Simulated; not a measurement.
In PBEsol (plane waves, PAW), AlNi in the CsCl type structure (Pm-3m) relaxes to a = 2.862 Å. Against the elements it lies at -0.67 eV/atom, with no fitted shifts.

Electronic character: metallic (no gap). The magnetic state found is non-magnetic (starting moments vanished).

The bulk modulus is 173 GPa. The relaxed-ion elastic constants in GPa are C11 = 224, C12 = 147, C44 = 128. The elastic constants imply a Debye temperature near 529 K. The highest mode at Γ lies at 302 cm^-1.

Measured, for comparison: a (Å) 2.882 [static lattice; 0 K; as given in H. Levämäki, M. P. J. Punkkinen, K. Kokko et al., Physical Review B (2014), arXiv:1402.3671] against 2.862; B₀ (GPa) 156 [room temperature; as given in arXiv:1910.09660] against 173; ΔH_f (eV/atom) -0.64 [room temperature; 298 K; as given in Amanda Wang, Ryan Kingsbury, Matthew McDermott et al., Scientific Reports (2021), doi:10.1038/s41598-021-94550-5] against -0.67. The calculation is for a static lattice.

The cell was relaxed with PBEsol under the symmetry of its start; of distortions, only those at the zone centre were tested. The workflow began spin-polarised and lost its moments. As this level gives no gap, shear constants depend on the k-mesh and smearing (Fermi–Dirac, 0.1 eV here). As this level gives no gap, phonon frequencies hold no LO–TO term and depend on the k-mesh and smearing (Fermi–Dirac, 0.1 eV here). The references are the lowest solids computed at this level, not always the standard phases.

Potentials: the earlier of the program's two PAW sets. The files were generated under PBE; for other functionals the program regenerates the frozen cores, and for LDA and PBEsol the local potential too.
